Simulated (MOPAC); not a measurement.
Input for MOPAC: PM6 on CH6Si (SMILES C[SiH3]).

```
PM6 1SCF PRECISE CHARGE=0 THREADS=1
CH6Si

C     -0.16648332 1     1.04262679 1     3.78299490 1
Si     0.21139293 1    -0.71782473 1     3.26646398 1
H     -1.15865120 1     1.11218436 1     4.23247084 1
H     -0.13479883 1     1.71355993 1     2.92309525 1
H      0.56250709 1     1.39448355 1     4.51531681 1
H      0.16363024 1    -1.63870880 1     4.42765178 1
H      1.55020644 1    -0.81301684 1     2.63744143 1
H     -0.78841603 1    -1.19145762 1     2.27182156 1
```

Program output:

```
*******************************************************************************
 **                                                                           **
 **                              MOPAC v23.2.5                                **
 **                                                                           **
 *******************************************************************************
 ** MOPAC's Digital Object Identifier: https://doi.org/10.5281/zenodo.6511958 **
 **                                                                           **
 ** Please cite the open-source release paper for use of this MOPAC version:  **
 ** J. E. Moussa and J. J. P. Stewart (2026)                                  **
 ** MOPAC: An open-source semiempirical molecular orbital program             **
 ** J. Open Source Softw., 11(119), 8025, https://doi.org/10.21105/joss.08025 **
 *******************************************************************************

                              PM6 CALCULATION RESULTS

 *******************************************************************************
 *  PM6        - The PM6 Hamiltonian to be used
 *
 *
 *
 *                 CHARGE ON SYSTEM = 0
 *
 *
 *
 *  PRECISE    - TIGHTER CRITERIA TO BE USED
 *  1SCF       - DO 1 SCF AND THEN STOP
 *  THREADS=1  - MULTI-THREADING NOT USED
 *  T=         - A TIME OF 172800.0 SECONDS REQUESTED
 *  DUMP=N     - RESTART FILE WRITTEN EVERY 7200.0 SECONDS REQUESTED
 *******************************************************************************
PM6 1SCF PRECISE CHARGE=0 THREADS=1
 CH6Si

   ATOM   CHEMICAL          X               Y               Z
  NUMBER   SYMBOL      (ANGSTROMS)     (ANGSTROMS)     (ANGSTROMS)

     1       C         -0.16648332  *   1.04262679  *   3.78299490  *
     2      Si          0.21139293  *  -0.71782473  *   3.26646398  *
     3       H         -1.15865120  *   1.11218436  *   4.23247084  *
     4       H         -0.13479883  *   1.71355993  *   2.92309525  *
     5       H          0.56250709  *   1.39448355  *   4.51531681  *
     6       H          0.16363024  *  -1.63870880  *   4.42765178  *
     7       H          1.55020644  *  -0.81301684  *   2.63744143  *
     8       H         -0.78841603  *  -1.19145762  *   2.27182156  *



          CARTESIAN COORDINATES

    NO.       ATOM           X           Y           Z

     1         C         -0.1665      1.0426      3.7830
     2        Si          0.2114     -0.7178      3.2665
     3         H         -1.1587      1.1122      4.2325
     4         H         -0.1348      1.7136      2.9231
     5         H          0.5625      1.3945      4.5153
     6         H          0.1636     -1.6387      4.4277
     7         H          1.5502     -0.8130      2.6374
     8         H         -0.7884     -1.1915      2.2718

 General Reference for PM6:
 "Optimization of Parameters for Semiempirical Methods V: Modification of NDDO Approximations
 and Application to 70 Elements", J. J. P. Stewart, J. Mol. Mod., 13, 1173-1213 (2007)
 URL: https://link.springer.com/article/10.1007/s00894-007-0233-4

           Empirical Formula: C H6 Si  =     8 atoms



      MOLECULAR POINT GROUP   :   C3v


      RHF CALCULATION, NO. OF DOUBLY OCCUPIED LEVELS = 7


 -------------------------------------------------------------------------------
 PM6 1SCF PRECISE CHARGE=0 THREADS=1
 CH6Si



     1SCF WAS SPECIFIED, SO BFGS WAS NOT USED
     SCF FIELD WAS ACHIEVED


                              PM6 CALCULATION
                                                       MOPAC v23.2.5 Linux




          FINAL HEAT OF FORMATION =        -10.65875 KCAL/MOL =     -44.59621 KJ/MOL


          COSMO AREA              =         95.75 SQUARE ANGSTROMS
          COSMO VOLUME            =         82.43 CUBIC ANGSTROMS

          IONIZATION POTENTIAL    =         11.056216 EV
          HOMO LUMO ENERGIES (EV) =        -11.056  0.598
          NO. OF FILLED LEVELS    =          7
          MOLECULAR WEIGHT        =         46.1439         POINT GROUP:  C3v

          MOLECULAR DIMENSIONS (Angstroms)

            Atom       Atom       Distance
            H     6    H     4     3.68652
            H     3    H     7     3.44220
            H     5    H     8     3.30900


          SCF CALCULATIONS        =          1





   ATOM   CHEMICAL          X               Y               Z
  NUMBER   SYMBOL      (ANGSTROMS)     (ANGSTROMS)     (ANGSTROMS)

     1       C         -0.16648332  *   1.04262679  *   3.78299490  *
     2      Si          0.21139293  *  -0.71782473  *   3.26646398  *
     3       H         -1.15865120  *   1.11218436  *   4.23247084  *
     4       H         -0.13479883  *   1.71355993  *   2.92309525  *
     5       H          0.56250709  *   1.39448355  *   4.51531681  *
     6       H          0.16363024  *  -1.63870880  *   4.42765178  *
     7       H          1.55020644  *  -0.81301684  *   2.63744143  *
     8       H         -0.78841603  *  -1.19145762  *   2.27182156  *

                             CARTESIAN COORDINATES

   1    C       -0.166483320     1.042626790     3.782994900
   2   Si        0.211392930    -0.717824730     3.266463980
   3    H       -1.158651200     1.112184360     4.232470840
   4    H       -0.134798830     1.713559930     2.923095250
   5    H        0.562507090     1.394483550     4.515316810
   6    H        0.163630240    -1.638708800     4.427651780
   7    H        1.550206440    -0.813016840     2.637441430
   8    H       -0.788416030    -1.191457620     2.271821560


           Empirical Formula: C H6 Si  =     8 atoms



      MOLECULAR POINT GROUP   :   C3v


                  EIGENVALUES
 -24.98365 -17.94952 -14.01871 -14.01388 -11.24256 -11.18752 -11.05622   0.59769
   1.19669   1.22752   1.91942   1.92506   2.94459   4.54334   4.75324   4.75740
   5.90117   5.90926   7.10754


              NET ATOMIC CHARGES AND DIPOLE CONTRIBUTIONS

  ATOM NO.   TYPE          CHARGE      No. of ELECS.   s-Pop       p-Pop       d-Pop
    1          C          -0.811982        4.8120     1.07864     3.73334
    2         Si           0.235670        3.7643     1.20390     1.95806     0.60237
    3          H           0.198472        0.8015     0.80153
    4          H           0.198492        0.8015     0.80151
    5          H           0.197704        0.8023     0.80230
    6          H          -0.006134        1.0061     1.00613
    7          H          -0.006167        1.0062     1.00617
    8          H          -0.006055        1.0061     1.00605
 DIPOLE           X         Y         Z       TOTAL
 POINT-CHG.     0.162    -0.754    -0.222     0.802
 HYBRID        -0.247     1.317     0.418     1.403
 SUM           -0.085     0.563     0.196     0.602


          ATOMIC ORBITAL ELECTRON POPULATIONS

     Atom    s        px        py        pz      x^2-y^2     xz        z^2       yz        xy
    1  C   1.07864   1.20383   1.32061   1.20891
    2 Si   1.20390   0.71136   0.54286   0.70384   0.16367   0.15591   0.04965   0.17625   0.05690
    3  H   0.80153
    4  H   0.80151
    5  H   0.80230
    6  H   1.00613
    7  H   1.00617
    8  H   1.00605

 **********************
 *                    *
 * JOB ENDED NORMALLY *
 *                    *
 **********************




 == MOPAC DONE ==
```

The run finished.

Cost: around 0.03 core-seconds (rough).
